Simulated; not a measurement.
Q: AlN (zinc blende, F-43m) is relaxed with PBEsol in a plane-wave PAW code. What lattice parameters of the conventional cell result?

A: a = 4.377 Å.

Q: Is it a metal or does it have a gap at this level?

A: A gap of 3.19 eV, indirect.

Measured, for comparison: gap (eV) 5.34 [temperature not stated; as given in Daiki Deguchi, Kazunori Sato, Hiori Kino et al., Japanese Journal of Applied Physics (2016), arXiv:1512.06930] against 3.19. The calculation is for a static lattice.

Symmetry was held in the PBEsol relaxation.

Potentials: the earlier of the program's two PAW sets. The files were generated under PBE; for other functionals the program regenerates the frozen cores, and for LDA and PBEsol the local potential too.
